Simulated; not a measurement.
**CuAu, first-principles data**

CuAu:
```xyz
2
Lattice="2.8344 0.0000 0.0000 0.0000 2.8344 0.0000 0.0000 0.0000 3.5380" Properties=species:S:1:pos:R:3 pbc="T T T"
Cu     1.4172     1.4172     1.7690
Au     0.0000     0.0000     0.0000
```

Space group P4/mmm (No. 123), L1₀ or tetragonal B2; conventional cell a = 2.8344 Å, b = 2.8344 Å, c = 3.5380 Å, α = 90.00°, β = 90.00°, γ = 90.00°.

Method: plane-wave PAW PBEsol. Structure relaxed to zero pressure with the same functional. Other levels are named where they apply.

### Cell and energy

Volume per atom: 14.21 Å³
Density: 15.22 g/cm³
Formation energy from the elements (no fitted shifts): -0.057 eV/atom

### Electronic structure

- Electronic character = metallic (no gap)
- Density of states at the Fermi level = 0.31 states/eV per atom (mean over ±0.08 eV)
- Gap with spin–orbit coupling = none (metallic)

### Mechanics

Bulk modulus (Birch–Murnaghan fit): 171 GPa
Pressure derivative B′: 5.3
Elastic constants (relaxed ions, GPa): C11 = 201, C12 = 151, C13 = 163, C33 = 180, C44 = 76.4, C66 = 46.0
Mechanical stability: stable (all eigenvalues of C positive)
Hill bulk and shear moduli: 171 and 36.5 GPa
Young's modulus: 102 GPa
Poisson's ratio: 0.40
Debye temperature from the elastic constants: 216 K

### Phonons

* **Highest zone-centre frequency**: 204 cm⁻¹
* **Zone-centre stability**: no imaginary mode at Γ

Measured values beside these (the calculation is for a static lattice, so differences also hold thermal and zero-point effects unless the basis says static lattice):

```tsv
quantity	measured	PBEsol	basis and source
a (Å)	2.800	2.834	temperature not stated; as given in Niraj K. Nepal, Santosh Adhikari, Jefferson E. Bates et al., Physical review. B. (2019), arXiv:1905.09348
c (Å)	3.670	3.538	temperature not stated; as given in arXiv:1607.02532
ΔH_f (eV/atom)	-0.09	-0.06	room temperature; 320 K; as given in Niraj K. Nepal, Santosh Adhikari, Jefferson E. Bates et al., Physical review. B. (2019), arXiv:1905.09348
```

Symmetry was held in the PBEsol relaxation. No spin polarisation was allowed. As this level gives no gap, shear constants depend on the k-mesh and smearing (Fermi–Dirac, 0.1 eV here). As this level gives no gap, phonon frequencies hold no LO–TO term and depend on the k-mesh and smearing (Fermi–Dirac, 0.1 eV here). Axis ratios of metals converge slowly with the k-mesh, so a and c are less sure than the volume. The references are the lowest solids computed at this level, not always the standard phases. Spin–orbit coupling is left out wherever it is not named.

Potentials: the later of the program's two PAW sets.
